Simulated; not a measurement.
**(BeO)2 ring (Be2O2): one molecule under many settings**

Aim: run (BeO)2 ring (Be2O2) under a spread of inputs, and see what each costs and gives.

Method: the settings change from run to run; program: unnamed code, Gaussian basis.

**1. The geometry**

An earlier PBE-D4 in a triple-zeta def2 set relaxation fixed the geometry.

4 atoms, charge 0, spin multiplicity 1.

Atoms are counted from 1 here; the program's logs count them from 0.

Bond lengths: Be1–O2 1.495 Å, Be1–O4 1.495 Å, O2–Be3 1.495 Å, Be3–O4 1.495 Å. Angles: O2–Be1–O4 108.9°, Be1–O2–Be3 71.1°, O2–Be3–O4 108.9°, Be1–O4–Be3 71.1°.

**2. B2GP-PLYP/cc-pVDZ**

This run has multiplicity 3, atoms shaken by 0.03 Å, high accuracy.

in.yaml

```yaml
crystal:
  periodic: [false, false, false]
  atoms:
    - {symbol: Be, position_ang: [-0.466040, -0.466082, -0.545347]}
    - {symbol: O, position_ang: [1.009246, -0.344614, -0.562432]}
    - {symbol: Be, position_ang: [0.410931, 0.483486, 0.608755]}
    - {symbol: O, position_ang: [-0.997164, 0.367556, 0.493326]}
basis:
  gaussian: {orbitals: cc-pVDZ}
magnetization: {spin_polarized: true, initial_magnetization: 2}
hamiltonian: {xc: {name: B2GP-PLYP}}
accuracy: high
scf: {omitted_lower_state_checks: [starts]}
output: {forces: true}
```

Run with:

```
> dft run in.yaml --threads 4 --pin off --events-out ev --progress --plain --max-ram 3916MiB
```

The program printed, cut to the lines that bear on the results:

```text
Functional definition: B2GP-PLYP
  name "B2GP-PLYP"
  cite "Karton, Tarnopolsky, Lamère, Schatz & Martin, J. Phys. Chem. A 112, 12868 (2008) doi:10.1021/jp801805p"
  cite "Becke, Phys. Rev. A 38, 3098 (1988) doi:10.1103/PhysRevA.38.3098"
  cite "Lee, Yang & Parr, Phys. Rev. B 37, 785 (1988) doi:10.1103/PhysRevB.37.785"
[...]
1199 factors; integrals over basis functions are off by at most 3.2e-9 eV
[...]
mean field -4885.52234002 eV, -179.5396344698 hartree, gradient 5.1e-8 eV, S^2 2.029831; 0 other end points of the search recorded, 0 dependent functions left out
2 core orbitals not correlated: weight in the atoms' cores, before any rotation towards them, 1.000 or more for the frozen orbitals, at most 0.000 for the correlated occupied ones
reference -4885.52235343 eV, -179.5396349626 hartree; 11, 9 occupied and 43, 45 virtual orbitals, 1199 factors
second order -13.16074007 eV of doubles, -0.00000000 eV of singles
[...]
Total energy: -4890.26021986 eV, -179.7137483423 hartree
Atom 0 at    -0.466040    -0.466082    -0.545347 Å, force    -2.415140    -2.635685    -3.015517 eV/Å
Atom 1 at     1.009246    -0.344614    -0.562432 Å, force     1.539701    -0.077649    -0.346343 eV/Å
Atom 2 at     0.410931     0.483486     0.608755 Å, force     3.626342     2.054475     2.555292 eV/Å
Atom 3 at    -0.997164     0.367556     0.493326 Å, force    -2.750902     0.658859     0.806568 eV/Å
Dipole moment:     0.045178    -0.111965    -0.107294 e Å
Checks for a lower state left out: starts
```

Run time: 4.7 s. Hardware: 4 threads of AMD EPYC 7B13, shared host.

Largest force 4.889 eV/Å, dipole 0.78 D, ⟨S²⟩ 2.030.

**3. wB97M-V/x2c-TZVPPall**

Options: relativity set to none.

in.yaml

```yaml
crystal:
  periodic: [false, false, false]
  atoms:
    - {symbol: Be, position_ang: [-0.436282, -0.483285, -0.575883]}
    - {symbol: O, position_ang: [1.049861, -0.330196, -0.518211]}
    - {symbol: Be, position_ang: [0.436275, 0.483201, 0.575935]}
    - {symbol: O, position_ang: [-1.049864, 0.330269, 0.518159]}
basis:
  gaussian: {orbitals: x2c-TZVPPall}
hamiltonian: {xc: {name: wB97M-V}, pseudopotentials: {relativity: none}}
scf: {omitted_lower_state_checks: [starts]}
output: {forces: true}
```

The command is unchanged.

The program printed, cut to the lines that bear on the results:

```text
Functional definition: wB97M-V
  name "wB97M-V"
  cite "Mardirossian & Head-Gordon, J. Chem. Phys. 144, 214110 (2016) doi:10.1063/1.4952647"
  cite "Becke, J. Chem. Phys. 107, 8554 (1997) doi:10.1063/1.475007"
  cite "Vydrov & Van Voorhis, J. Chem. Phys. 133, 244103 (2010) doi:10.1063/1.3521275"
  # Of w^i u^j: cxij and so on, Table III.
[...]
  gx(w, u) = 1 - cx + cx01*u + cx10*w
  gss(w, u) = css00 + css04*u^4 + css10*w + css20*w^2 + css43*w^4*u^3
  gos(w, u) = cos00 + cos10*w + (cos20 + cos21*u)*w^2 + (cos60 + cos61*u)*w^6
[...]
      + integral(e_c_pw_mod_opposite_spin*gos(b97_w_opposite, b97_u_opposite)) + vv10(b, c)
[...]
584 factors; their error is unknown
180 factors; integrals over basis functions are off by at most 2.4e-5 eV
[...]
mean field -4899.72113758 eV, -180.0614306559 hartree, gradient 1.2e-5 eV, S^2 0.000000; 0 other end points of the search recorded, 0 dependent functions left out
[...]
reference -4899.72120698 eV, -180.0614332061 hartree; 12, 12 occupied and 88, 88 virtual orbitals, 584 factors
WARN: the results are in doubt because the basis set is contracted for relativity, which is off
Total energy: -4899.72120698 eV, -180.0614332061 hartree
Atom 0 at    -0.436282    -0.483285    -0.575883 Å, force     0.056018     0.062062     0.073026 eV/Å
Atom 1 at     1.049861    -0.330196    -0.518211 Å, force    -0.480086     0.150283     0.236969 eV/Å
Atom 2 at     0.436275     0.483201     0.575935 Å, force    -0.055794    -0.061003    -0.073573 eV/Å
Atom 3 at    -1.049864     0.330269     0.518159 Å, force     0.479862    -0.151342    -0.236422 eV/Å
Dipole moment:    -0.000008    -0.000117     0.000073 e Å
In doubt: the basis set is contracted for relativity, which is off
Checks for a lower state left out: starts
```

It took 1.7 s on 4 threads of AMD EPYC 7B13, shared host.

Largest force 0.556 eV/Å, dipole 0.00 D. The log holds a warning on this run.

**4. SVWN5/6-31G***

Set apart from the defaults: atoms shaken by 0.08 Å.

in.yaml

```yaml
crystal:
  periodic: [false, false, false]
  atoms:
    - {symbol: Be, position_ang: [-0.466304, -0.315434, -0.679917]}
    - {symbol: O, position_ang: [1.072632, -0.447806, -0.461685]}
    - {symbol: Be, position_ang: [0.560257, 0.581220, 0.551044]}
    - {symbol: O, position_ang: [-1.169089, 0.295319, 0.441979]}
basis:
  gaussian: {orbitals: "6-31G*"}
hamiltonian: {xc: {name: SVWN5}}
scf: {omitted_lower_state_checks: [starts]}
output: {forces: true}
```

The command is unchanged.

The program printed, cut to the lines that bear on the results:

```text
Functional definition: SVWN5
  name "SVWN5"
  cite "Dirac, Proc. Camb. Phil. Soc. 26, 376 (1930) doi:10.1017/S0305004100016108"
  cite "Slater, Phys. Rev. 81, 385 (1951) doi:10.1103/PhysRev.81.385"
  cite "Vosko, Wilk & Nusair, Can. J. Phys. 58, 1200 (1980) doi:10.1139/p80-159"
[...]
528 factors; their error is unknown
[...]
mean field -4858.72659696 eV, -178.5549090749 hartree, gradient 1.7e-5 eV, S^2 0.000000; 0 other end points of the search recorded, 0 dependent functions left out
[...]
reference -4858.72662757 eV, -178.5549102000 hartree; 12, 12 occupied and 48, 48 virtual orbitals, 528 factors
Total energy: -4858.72662757 eV, -178.5549102000 hartree
Atom 0 at    -0.466304    -0.315434    -0.679917 Å, force     1.163173    -0.552340     1.086822 eV/Å
Atom 1 at     1.072632    -0.447806    -0.461685 Å, force    -1.376916     1.988660     0.551542 eV/Å
Atom 2 at     0.560257     0.581220     0.551044 Å, force    -2.302422    -2.553162    -1.336926 eV/Å
Atom 3 at    -1.169089     0.295319     0.441979 Å, force     2.516166     1.116842    -0.301437 eV/Å
Dipole moment:     0.172087     0.277743    -0.036146 e Å
Checks for a lower state left out: starts
```

Run time: 0.25 s. Hardware: 4 threads of AMD EPYC 7B13, shared host.

Largest force 3.689 eV/Å, dipole 1.58 D.

**5. PBE0/def2-TZVP**

Options: atoms shaken by 0.03 Å, a point charge of 1.00 e beside it, D3(BJ) dispersion, relativity set to scalar, the search for lower states set to off.

in.yaml

```yaml
crystal:
  periodic: [false, false, false]
  atoms:
    - {symbol: Be, position_ang: [-0.481740, -0.478347, -0.573046]}
    - {symbol: O, position_ang: [1.060255, -0.342962, -0.570620]}
    - {symbol: Be, position_ang: [0.350617, 0.432822, 0.542397]}
    - {symbol: O, position_ang: [-1.011256, 0.378868, 0.483687]}
basis:
  gaussian: {orbitals: def2-TZVP, point_charges: [{charge: 1.00, position_ang: [4.934, 0.738, 0.276]}]}
hamiltonian: {xc: {name: PBE0}, dispersion: d3bj, pseudopotentials: {relativity: scalar}}
scf: {lower_state_search: off}
output: {forces: true}
```

The command is unchanged.

The program printed, cut to the lines that bear on the results:

```text
Functional definition: PBE0
  name "PBE0"
  cite "Adamo & Barone, J. Chem. Phys. 110, 6158 (1999) doi:10.1063/1.478522"
  cite "Perdew, Burke & Ernzerhof, Phys. Rev. Lett. 77, 3865 (1996) doi:10.1103/PhysRevLett.77.3865"
  parent pbe
[...]
584 factors; their error is unknown
[...]
mean field -4898.03372228 eV, -179.9994192871 hartree, gradient 1.4e-6 eV, S^2 0.000000; 0 other end points of the search recorded, 0 dependent functions left out
[...]
reference -4898.03376756 eV, -179.9994209513 hartree; 12, 12 occupied and 88, 88 virtual orbitals, 584 factors
Total energy: -4898.08294765 eV, -180.0012282862 hartree
Relativity: scalar
Atom 0 at    -0.481740    -0.478347    -0.573046 Å, force     0.450460    -0.705391    -1.395814 eV/Å
Atom 1 at     1.060255    -0.342962    -0.570620 Å, force    -1.484093     0.387585     1.065679 eV/Å
Atom 2 at     0.350617     0.432822     0.542397 Å, force     3.899465     0.791594     0.478043 eV/Å
Atom 3 at    -1.011256     0.378868     0.483687 Å, force    -2.732823    -0.362830    -0.017676 eV/Å
Dipole moment:    -0.377328    -0.096858     0.016166 e Å
Checks for a lower state left out: stability, starts, cluster_reference, orbital_swaps, neighbouring_geometries, increment
```

Run time: 0.6 s. Hardware: 4 threads of AMD EPYC 7B13, shared host.

Largest force 4.008 eV/Å, dipole 1.87 D.

**6. The runs in one table**

```tsv
level	charge	multiplicity	geometry	functions	energy (eV)	time
B2GP-PLYP/cc-pVDZ	0	3	shaken	56	-4890.260	4.7 s
wB97M-V/x2c-TZVPPall	0	1	relaxed	100	-4899.721	1.7 s
SVWN5/6-31G*	0	1	shaken	60	-4858.727	0.25 s
PBE0/def2-TZVP	0	1	shaken, point charge	100	-4898.083	0.6 s
```

**7. What came out**

| quantity | value |
| --- | --- |
| runs | 4 |
| quickest | SVWN5/6-31G*, 0.25 s |
| slowest | B2GP-PLYP/cc-pVDZ, 4.7 s |

What this shows: The runs differ in state or geometry as well as level, so their energies can't be set against each other. Run time spans a factor of 19, from SVWN5/6-31G* to B2GP-PLYP/cc-pVDZ. The jobs differ in tasks and options as well as level.
